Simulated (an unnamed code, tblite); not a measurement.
**Ladder of methods for the band gap of wurtzite ZnS (high-temperature phase)**

Reference value: 3.91 eV (measured, temperature not stated, no zero-point or thermal correction; as tabulated in Aras and Kılıç (2014), arXiv:1312.4272).

| level (code) | value (eV) | cell (Å³/atom) |
|---|---|---|
| IPEA1-xTB (tblite) | 2.19 | 19.44 |
| LDA (unnamed code) | … | 19.60 |
| PBE (unnamed code) | 2.22 (direct) | 19.60 |
| PBE-D4 (unnamed code), 4H polytype | 2.21 | 19.45 |
| rVV10 (unnamed code) | 1.82 | 20.29 |
| r²SCAN (unnamed code) | … | 19.60 |
| B3LYP (VWN-RPA form) (unnamed code) | 3.71 (direct) | 19.60 |
| HSE06 (unnamed code) | 3.45 (direct) | 19.60 |
| PBE0 (unnamed code) | 4.11 (direct) | 19.60 |
| r²SCAN0 (unnamed code) | 4.46 (direct) | 19.60 |
| r²SCANh (unnamed code) | 3.44 (direct) | 19.60 |
| Hartree–Fock (unnamed code) | 10.34 (direct) | 19.60 |

Task: Complete the blanks.

Result: 
- LDA (unnamed code), value (eV): 1.96 (direct)
- r²SCAN (unnamed code), value (eV): 2.78 (direct)

Differences against the reference: IPEA1-xTB -1.72 eV, LDA -1.95 eV, PBE -1.69 eV, PBE-D4 -1.70 eV, rVV10 -2.09 eV, r²SCAN -1.13 eV, B3LYP (VWN-RPA form) -0.20 eV, HSE06 -0.46 eV, PBE0 +0.20 eV, r²SCAN0 +0.55 eV, r²SCANh -0.47 eV, Hartree–Fock +6.43 eV.

Leaving aside IPEA1-xTB (doubt noted below): Once the reference is moved by up to 0.27 eV (a margin picked here for doubts on the reference and the settings, and for temperature and zero-point motion) and values within 0.03 eV count as equal, the nearest can be B3LYP (VWN-RPA form) (-0.20 eV) or PBE0 (+0.20 eV). Farthest off among them: Hartree–Fock (+6.43 eV).

Density-functional gaps are differences of (generalised) Kohn–Sham levels of a static lattice; semilocal ones lie below quasiparticle gaps as a rule. Measured gaps hold zero-point and thermal shifts unless a correction is named.  IPEA1-xTB, PBE-D4, rVV10, B3LYP (VWN-RPA form), HSE06, PBE0, r²SCAN0, r²SCANh, Hartree–Fock: the gap is read on the k mesh or supercell of the run alone and can be too large. IPEA1-xTB: this parameter set was refitted to ionisation energies, not structures. Values are at the measured cell; IPEA1-xTB at the level's own equilibrium cell; PBE-D4 at the level's own equilibrium cell of the 4H polytype (eight atoms, another stacking of the same layers), not of wurtzite (2H); rVV10 at the level's own equilibrium cell; r²SCANh at the level's own relaxed cell. Cutoffs and k meshes differ between the levels. The unnamed code's density-functional and Hartree–Fock values are scalar-relativistic unless marked +SOC, with PAW data made under PBE.

Differences are worked out from the printed values.
